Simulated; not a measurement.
TaNO: computed property card

TaNO:
```yaml
crystal:
  lattice:
    - [4.97142, 0.00000, 0.00000]
    - [0.00000, 5.03484, 0.00000]
    - [-0.86818, 0.00000, 5.11293]
  atoms:
    - { symbol: Ta, position: [0.29302, 0.45473, 0.71610] }
    - { symbol: Ta, position: [0.70698, 0.54527, 0.28390] }
    - { symbol: Ta, position: [0.70698, 0.95473, 0.78390] }
    - { symbol: Ta, position: [0.29302, 0.04527, 0.21610] }
    - { symbol: N, position: [0.44435, 0.74401, 0.97887] }
    - { symbol: N, position: [0.55565, 0.25599, 0.02113] }
    - { symbol: N, position: [0.55565, 0.24401, 0.52113] }
    - { symbol: N, position: [0.44435, 0.75599, 0.47887] }
    - { symbol: O, position: [0.06217, 0.32583, 0.34691] }
    - { symbol: O, position: [0.93783, 0.67417, 0.65309] }
    - { symbol: O, position: [0.93783, 0.82583, 0.15309] }
    - { symbol: O, position: [0.06217, 0.17417, 0.84691] }
```

Space group P2_1/c (No. 14); conventional cell a = 4.971 Å, b = 5.035 Å, c = 5.186 Å, α = 90.00°, β = 99.64°, γ = 90.00°.

Method: r²SCAN in a plane-wave PAW code. The cell and atoms are relaxed at this level. Other levels are named where they apply.

Cell and energy:

| Item | Result |
|---|---|
| Volume per atom | 10.66 Å³ |
| Density | 10.95 g/cm³ |
| Formation energy from the elements (no fitted shifts) | -2.16 eV/atom |

Electronic structure:

| Quantity | Value |
|---|---|
| Band gap | 2.34 eV (indirect) |
| Valence-band maximum | on the Γ–Z line, 65 % of the way from Γ (k = 0.000, 0.323, 0.000 in fractions of the reciprocal vectors) |
| Conduction-band minimum | at Y2 (k = 0.500, 0.000, 0.000 in fractions of the reciprocal vectors) |
| Smallest direct gap on the standard path | 2.58 eV |
| Electron effective mass | 0.71, 0.95, 1.1 mₑ (principal values) |
| Electron effective mass with spin–orbit coupling | 0.72, 0.97, 1.1 mₑ (principal values) |
| Hole effective mass | 0.60, 1.6, 6.4 mₑ (principal values) |
| Hole effective mass with spin–orbit coupling | 0.62, 1.5, 8.0 mₑ (principal values) |
| HSE06 gap on the r²SCAN cell | 3.14 eV |
| Gap with spin–orbit coupling | 2.34 eV |

Mechanics:

| Item | Result |
|---|---|
| Bulk modulus (Birch–Murnaghan fit) | 271 GPa |
| Pressure derivative B′ | 4.4 |

Charges:

| Quantity | Result |
|---|---|
| Bader charges | Ta +2.84, N -1.58, O -1.26 e |

Measured values beside these (the calculation is for a static lattice, so differences also hold thermal and zero-point effects unless the basis says static lattice):

```tsv
quantity	measured	r²SCAN	basis and source
gap (eV)	2.50	2.34 (2.34 with spin–orbit coupling); HSE06 3.14	optical gap; temperature not stated; as given in Shiyou Chen, Lin-Wang Wang, Applied Physics Letters (2011), arXiv:1110.5603
```

The workflow started from a Materials Project entry (that database holds measured and hypothetical structures alike); the Crystallography Open Database files this formula in space group No. 14, but the cells were not matched. Its standing as an ambient phase is unchecked. The cell was relaxed with r²SCAN under the symmetry of its start; its stability against distortions is not shown here. No spin polarisation was allowed. The references are the lowest solids computed at this level, not always the standard phases (solids in place of the gases). Spin–orbit coupling is left out wherever it is not named.

Potentials: the later of the program's two PAW sets.
